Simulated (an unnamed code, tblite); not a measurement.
# The cluster Cu2S2: removing and adding an electron

What does removing or adding an electron cost or gain for the cluster Cu2S2? Each charged state is run at several levels.

Computed with the unnamed code, Gaussian basis. Level: as each input shows.

Levels to be run: charge +1 doublet, at the geometry of the singlet (PBE0-D4/def2-TZVP, PBE-D4/def2-TZVP, r2SCAN-D4/def2-TZVP); charge +1 doublet, relaxed (PBE0-D4/def2-TZVP, PBE-D4/def2-TZVP); charge -1 doublet, at the geometry of the singlet (PBE0-D4/def2-TZVPD, PBE-D4/def2-TZVPD, r2SCAN-D4/def2-TZVPD); the starting singlet's energies come from earlier runs.

3 further runs of the same task are left out: 3 set aside as unsound or not needed.

**1. The relaxed structure**

The singlet was relaxed beforehand with r2SCAN-D4/def2-SVP. At that level it is the lowest of the isomers that a small search found.

4 atoms, charge 0, spin multiplicity 1.

Atoms are counted from 1 here; the program's logs count them from 0.

Bond lengths: Cu1–S3 2.137 Å, Cu1–S4 2.137 Å, Cu2–S3 2.137 Å, Cu2–S4 2.137 Å. Angles: S3–Cu1–S4 104.4°, S3–Cu2–S4 104.4°, Cu1–S3–Cu2 72.6°, Cu1–S4–Cu2 72.6°.

No spin-orbit coupling is included.

**2. Charge +1 doublet at the fixed geometry, PBE0-D4/def2-TZVP**

File in.yaml:

```yaml
crystal:
  periodic: [false, false, false]
  atoms:
    - {symbol: Cu, position_ang: [0.712495, -1.048308, -0.153367]}
    - {symbol: Cu, position_ang: [-0.762749, 0.915331, 0.458825]}
    - {symbol: S, position_ang: [-1.323672, -0.764813, -0.736525]}
    - {symbol: S, position_ang: [1.373916, 0.897801, 0.431057]}
basis:
  gaussian: {orbitals: def2-TZVP}
total_charge: 1
magnetization: {spin_polarized: true, initial_magnetization: 1}
hamiltonian: {xc: pbe0, dispersion: d4}
scf: {omitted_lower_state_checks: [starts]}
output: {orbitals: {seedname: orbitals}}
```

Launch:

```
> dft run in.yaml --threads 4 --pin off --events-out ev --progress --plain --max-ram 4787MiB
```

The program printed:

```text
Functional definition: PBE0
  name "PBE0"
  cite "Adamo & Barone, J. Chem. Phys. 110, 6158 (1999) doi:10.1063/1.478522"
  cite "Perdew, Burke & Ernzerhof, Phys. Rev. Lett. 77, 3865 (1996) doi:10.1103/PhysRevLett.77.3865"
  parent pbe
  parameter a = 0.25
  parameter kappa = 0.804
  parameter beta = 0.06672455060314922
  exchange = (1 - a)*pbe_x(kappa = kappa, mu = beta*pi^2/3) + a*exact_x
  correlation = pbe_c(beta = beta)
these checks for a lower state are left out or cut short: starts
1376 factors; integrals over basis functions are off by at most 8.3e-4 eV
mean field evaluation 1: about -110898.6790 eV, gradient 1.2e2 eV
mean field evaluation 2: about -109570.4225 eV, gradient 6.5e2 eV
mean field evaluation 4: about -110921.1759 eV, gradient 4.1e1 eV
mean field evaluation 8: about -110925.1545 eV, gradient 4.3e-1 eV
mean field evaluation 16: about -110925.4029 eV, gradient 4.6e-2 eV
mean field evaluation 32: about -110925.4061 eV, gradient 8.5e-1 eV
mean field evaluation 64: about -110925.4631 eV, gradient 1.8e-5 eV
mean field -110925.46314375 eV, -4076.4355825534 hartree, gradient 1.1e-5 eV, S^2 1.425323; 2 other end points of the search recorded, 0 dependent functions left out
reference -110925.46317852 eV, -4076.4355838313 hartree; 45, 44 occupied and 119, 120 virtual orbitals, 1376 factors
Total energy: -110925.62035573 eV, -4076.4413599871 hartree
Checks for a lower state left out: starts
```

It took 39 s on 4 threads of Arm Neoverse V1, shared host; peak memory 0.84 GiB.

HOMO -12.59 eV, LUMO -10.17 eV (over both spins); ⟨S²⟩ 1.425 (pure: 0.75); the next solution that the search met lies 0.060 eV higher. Doubts: spin contamination.

**3. Charge +1 doublet at the fixed geometry, PBE-D4/def2-TZVP**

start.molden holds the orbitals of an earlier run on this state, given as this run's starting guess.

in.yaml, as its differences from that of step 2:

```diff
@@ -8,6 +8,6 @@
 basis:
-  gaussian: {orbitals: def2-TZVP}
+  gaussian: {orbitals: def2-TZVP, initial_orbitals: start.molden}
 total_charge: 1
 magnetization: {spin_polarized: true, initial_magnetization: 1}
-hamiltonian: {xc: pbe0, dispersion: d4}
+hamiltonian: {xc: pbe, dispersion: d4}
 scf: {omitted_lower_state_checks: [starts]}
```

Same command.

The program printed:

```text
Functional definition: PBE
  name "PBE"
  cite "Perdew, Burke & Ernzerhof, Phys. Rev. Lett. 77, 3865 (1996) doi:10.1103/PhysRevLett.77.3865"
  parent pbe
  parameter kappa = 0.804
  parameter beta = 0.06672455060314922
  exchange = pbe_x(kappa = kappa, mu = beta*pi^2/3)
  correlation = pbe_c(beta = beta)
these checks for a lower state are left out or cut short: starts
1428 factors; their error is unknown
mean field evaluation 1: about -110924.4128 eV, gradient 1.0e1 eV
mean field evaluation 2: about -110924.7770 eV, gradient 7.6e-1 eV
mean field evaluation 4: about -110924.9784 eV, gradient 5.2e-1 eV
mean field evaluation 8: about -110924.9253 eV, gradient 5.5e-3 eV
mean field evaluation 16: about -110924.9253 eV, gradient 9.1e-6 eV
mean field -110924.92526710 eV, -4076.4158159512 hartree, gradient 3.0e-6 eV, S^2 0.754148; 0 other end points of the search recorded, 0 dependent functions left out
reference -110924.92531434 eV, -4076.4158176873 hartree; 45, 44 occupied and 119, 120 virtual orbitals, 1428 factors
Total energy: -110925.11174917 eV, -4076.4226690408 hartree
Checks for a lower state left out: starts
```

Run time: 6 s. Hardware: 4 threads of Arm Neoverse V1, shared host.

HOMO -11.87 eV, LUMO -11.16 eV (over both spins); ⟨S²⟩ 0.754 (pure: 0.75).

**4. Charge +1 doublet at the fixed geometry, r2SCAN-D4/def2-TZVP**

in.yaml, as its differences from that of step 3:

```diff
@@ -11,3 +11,3 @@
 magnetization: {spin_polarized: true, initial_magnetization: 1}
-hamiltonian: {xc: pbe, dispersion: d4}
+hamiltonian: {xc: r2scan, dispersion: d4}
 scf: {omitted_lower_state_checks: [starts]}
```

Same command.

The program printed:

```text
Functional definition: r2SCAN
  name "r2SCAN"
  cite "Furness, Kaplan, Ning, Perdew & Sun, J. Phys. Chem. Lett. 11, 8208 (2020) doi:10.1021/acs.jpclett.0c02405"
  cite "Furness, Kaplan, Ning, Perdew & Sun, J. Phys. Chem. Lett. 11, 9248 (2020) doi:10.1021/acs.jpclett.0c03077"
  parent r2scan
  parameter k0 = 0.174
  parameter k1 = 0.065
  parameter a1 = 4.9479
  exchange = r2scan_x(k0 = k0, k1 = k1, a1 = a1)
  correlation = r2scan_c
these checks for a lower state are left out or cut short: starts
1428 factors; their error is unknown
mean field evaluation 1: about -110944.8519 eV, gradient 7.2e0 eV
mean field evaluation 2: about -110945.0118 eV, gradient 4.8e-1 eV
mean field evaluation 4: about -110945.1080 eV, gradient 4.7e-1 eV
mean field evaluation 8: about -110945.0628 eV, gradient 5.4e-3 eV
mean field evaluation 16: about -110945.0628 eV, gradient 2.2e-5 eV
mean field -110945.06277465 eV, -4077.1558557041 hartree, gradient 1.7e-6 eV, S^2 0.758447; 0 other end points of the search recorded, 0 dependent functions left out
reference -110945.06279287 eV, -4077.1558563734 hartree; 45, 44 occupied and 119, 120 virtual orbitals, 1428 factors
Total energy: -110945.09799889 eV, -4077.1571501708 hartree
Checks for a lower state left out: starts
```

Wall time 35 s (4 threads of Arm Neoverse V1, shared host); peak memory 0.57 GiB.

HOMO -11.94 eV, LUMO -11.17 eV (over both spins); ⟨S²⟩ 0.758 (pure: 0.75).

**5. Vertical ionisation energy**

Charged state less starting state, singlet to doublet; the starting state's energies are those of its earlier runs.

```csv
level,vertical ionisation energy (eV),time
PBE-D4/def2-TZVP,+8.25,9.3 s
r2SCAN-D4/def2-TZVP,+8.32,43 s
PBE0-D4/def2-TZVP†,+8.47,45 s
```

Times add the two runs; a level without a time comes out of a correlated run. † marks a level with a doubtful state (flagged, unstable, out of aufbau order, or strongly spin-contaminated); such levels are left out of the summary.

Beside −ε(HOMO) of the starting state:

| level | −ε(HOMO) (eV) | by difference (eV) | mismatch (eV) |
| --- | --- | --- | --- |
| PBE-D4/def2-TZVP | 5.36 | 8.25 | -2.89 |
| r2SCAN-D4/def2-TZVP | 5.53 | 8.32 | -2.79 |

**6. Relaxing the charge +1 doublet**

in.yaml, as its differences from that of step 4:

```diff
@@ -8,3 +8,3 @@
 basis:
-  gaussian: {orbitals: def2-TZVP, initial_orbitals: start.molden}
+  gaussian: {orbitals: def2-SVP}
 total_charge: 1
@@ -12,3 +12,4 @@
 hamiltonian: {xc: r2scan, dispersion: d4}
-scf: {omitted_lower_state_checks: [starts]}
+scf: {lower_state_search: "off"}
 output: {orbitals: {seedname: orbitals}}
+relax: {f_tol: 0.02, max_steps: 100}
```

Same command.

The program printed:

```text
Functional definition: r2SCAN
  name "r2SCAN"
  cite "Furness, Kaplan, Ning, Perdew & Sun, J. Phys. Chem. Lett. 11, 8208 (2020) doi:10.1021/acs.jpclett.0c02405"
  cite "Furness, Kaplan, Ning, Perdew & Sun, J. Phys. Chem. Lett. 11, 9248 (2020) doi:10.1021/acs.jpclett.0c03077"
  parent r2scan
  parameter k0 = 0.174
  parameter k1 = 0.065
  parameter a1 = 4.9479
  exchange = r2scan_x(k0 = k0, k1 = k1, a1 = a1)
  correlation = r2scan_c
these checks for a lower state are left out or cut short: stability, starts, cluster_reference, orbital_swaps, neighbouring_geometries, increment
1178 factors; their error is unknown
mean field evaluation 1: about -110901.7352 eV, gradient 8.1e1 eV
mean field evaluation 2: about -109655.0750 eV, gradient 4.0e2 eV
mean field evaluation 4: about -110924.4269 eV, gradient 5.8e0 eV
mean field evaluation 8: about -110924.6235 eV, gradient 1.2e0 eV
mean field evaluation 16: about -110924.5597 eV, gradient 8.0e-4 eV
mean field -110924.55973773 eV, -4076.4023829945 hartree, gradient 3.8e-6 eV, S^2 0.756342; 0 other end points of the search recorded, 0 dependent functions left out
the calculation of the forces begins
reference -110924.55979900 eV, -4076.4023852463 hartree; 45, 44 occupied and 53, 54 virtual orbitals, 1178 factors
relax step   1: F+E_penalty+E_count = -110924.59494375 eV  Δ(F+E_penalty+E_count) = +0.000e0 eV  max|allowed force component| = 6.101e-1 eV/Å  Δτ_max = 0.0000 Å  (23 SCF iters, accepted)
these checks for a lower state are left out or cut short: stability, starts, cluster_reference, orbital_swaps, neighbouring_geometries, increment
1178 factors; their error is unknown
mean field evaluation 32: about -110924.6581 eV, gradient 3.2e-3 eV
mean field -110924.65807517 eV, -4076.4059968290 hartree, gradient 1.7e-6 eV, S^2 0.755877; 0 other end points of the search recorded, 0 dependent functions left out
the calculation of the forces begins
reference -110924.65813752 eV, -4076.4059991199 hartree; 45, 44 occupied and 53, 54 virtual orbitals, 1178 factors
relax step   2: F+E_penalty+E_count = -110924.69339697 eV  Δ(F+E_penalty+E_count) = -9.845e-2 eV  max|allowed force component| = 3.505e-1 eV/Å  Δτ_max = 0.0655 Å  (30 SCF iters, accepted)
these checks for a lower state are left out or cut short: stability, starts, cluster_reference, orbital_swaps, neighbouring_geometries, increment
1178 factors; their error is unknown
mean field -110924.73205896 eV, -4076.4087156827 hartree, gradient 8.9e-6 eV, S^2 0.755262; 0 other end points of the search recorded, 0 dependent functions left out
the calculation of the forces begins
reference -110924.73212218 eV, -4076.4087180062 hartree; 45, 44 occupied and 53, 54 virtual orbitals, 1178 factors
relax step   3: F+E_penalty+E_count = -110924.76745962 eV  Δ(F+E_penalty+E_count) = -7.406e-2 eV  max|allowed force component| = 1.743e-1 eV/Å  Δτ_max = 0.1472 Å  (31 SCF iters, accepted)
these checks for a lower state are left out or cut short: stability, starts, cluster_reference, orbital_swaps, neighbouring_geometries, increment
1178 factors; their error is unknown
mean field -110924.73509257 eV, -4076.4088271659 hartree, gradient 3.3e-6 eV, S^2 0.755137; 0 other end points of the search recorded, 0 dependent functions left out
the calculation of the forces begins
reference -110924.73515635 eV, -4076.4088295100 hartree; 45, 44 occupied and 53, 54 virtual orbitals, 1178 factors
relax step   4: F+E_penalty+E_count = -110924.77055807 eV  Δ(F+E_penalty+E_count) = -3.098e-3 eV  max|allowed force component| = 5.140e-2 eV/Å  Δτ_max = 0.0307 Å  (25 SCF iters, accepted)
these checks for a lower state are left out or cut short: stability, starts, cluster_reference, orbital_swaps, neighbouring_geometries, increment
1178 factors; their error is unknown
mean field -110924.73578774 eV, -4076.4088527129 hartree, gradient 3.4e-6 eV, S^2 0.755174; 0 other end points of the search recorded, 0 dependent functions left out
the calculation of the forces begins
reference -110924.73585133 eV, -4076.4088550499 hartree; 45, 44 occupied and 53, 54 virtual orbitals, 1178 factors
relax step   5: F+E_penalty+E_count = -110924.77123349 eV  Δ(F+E_penalty+E_count) = -6.754e-4 eV  max|allowed force component| = 7.883e-3 eV/Å  Δτ_max = 0.0108 Å  (27 SCF iters, accepted)
Total energy: -110924.77129708 eV, -4076.4101576574 hartree
Atom 0 at     0.821170    -1.093681    -0.339856 Å, force    -0.005375     0.007883     0.001287 eV/Å
Atom 1 at    -0.821499     1.092830     0.341822 Å, force     0.005715    -0.006981    -0.003360 eV/Å
Atom 2 at    -1.281794    -0.789685    -0.555851 Å, force     0.004190     0.002269     0.002938 eV/Å
Atom 3 at     1.282113     0.790547     0.553875 Å, force    -0.004531    -0.003172    -0.000866 eV/Å
Dipole moment:    -0.000203    -0.000537     0.001234 e Å
Checks for a lower state left out: stability, starts, cluster_reference, orbital_swaps, neighbouring_geometries, increment
```

It took 20 s on 4 threads of Arm Neoverse V1, shared host.

Along the way:

```csv
step,energy from step 1 (eV),largest force component (eV/Å)
1,0.0000,0.6101
2,-0.0985,0.3505
3,-0.1725,0.1743
4,-0.1756,0.0514
5,-0.1763,0.0079
```

Close pairs (by a distance rule), those that changed most:

```csv
bond,before (Å),after (Å),change (Å)
Cu1–Cu2,2.531,2.818,+0.287
Cu1–S3,2.137,2.136,-0.001
Cu2–S4,2.137,2.136,-0.001
Cu2–S3,2.137,2.136,-0.001
Cu1–S4,2.137,2.136,-0.001
```

(Continued in part 2 of 2.)
